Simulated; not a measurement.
Relaxed-ion elastic tensor of InSb (zinc blende, F-43m) in GPa (Voigt order), DFT-PBE with PAW potentials; density 5.38 g/cm³, 36.51 Å³ per atom.

|  | 1 | 2 | 3 | 4 | 5 | 6 |
|---|---|---|---|---|---|---|
| 1 | 54.2 | 27.9 | 27.9 | 0.0 | 0.0 | 0.0 |
| 2 | 27.9 | 54.2 | 27.9 | 0.0 | 0.0 | 0.0 |
| 3 | 27.9 | 27.9 | 54.2 | 0.0 | 0.0 | 0.0 |
| 4 | 0.0 | 0.0 | 0.0 | 25.3 | 0.0 | 0.0 |
| 5 | 0.0 | 0.0 | 0.0 | 0.0 | 25.3 | 0.0 |
| 6 | 0.0 | 0.0 | 0.0 | 0.0 | 0.0 | 25.3 |

### Question
Is the crystal mechanically stable?

### Answer
Yes: the smallest eigenvalue of C is 25.3 GPa.

### Question
Work out the Voigt, Reuss and Hill averages.

### Answer
K_V = 36.7, K_R = 36.7, K_H = 36.7; G_V = 20.4, G_R = 18.4, G_H = 19.4 GPa.

### Question
Give Young's modulus, Poisson's ratio, Pugh's ratio and the universal anisotropy index.

### Answer
E = 9KG/(3K + G) = 49.5 GPa; ν = 0.27; K/G = 1.89 (ductile by the Pugh limit of 1.75); A_U = 5G_V/G_R + K_V/K_R − 6 = 0.53.

### Question
Estimate the sound speeds and the Debye temperature.

### Answer
v_l = √((K + 4G/3)/ρ) = 3410 m/s, v_t = √(G/ρ) = 1900 m/s, mean 2120 m/s; Θ = (h/k)(3n/4πV)^(1/3) v_m = 190 K.

### Question
Give the Zener ratio and Young's modulus along [100], [110] and [111].

### Answer
A = 2C44/(C11 − C12) = 1.93; 1/E = S11 − 2(S11 − S12 − S44/2)Γ with Γ = 0, 1/4, 1/3 gives 35.2, 51.9, 61.7 GPa.

Symmetry was held in the PBE relaxation; phonons on a q-mesh show no instability. The measured gap is 0.26 eV (E0, Γ; static lattice; as given in arXiv:2302.06325), which this level misses. As this level gives no gap, shear constants depend on the k-mesh and smearing (Fermi–Dirac, 0.1 eV here). Spin–orbit coupling is left out wherever it is not named.

Potentials: the later of the program's two PAW sets.
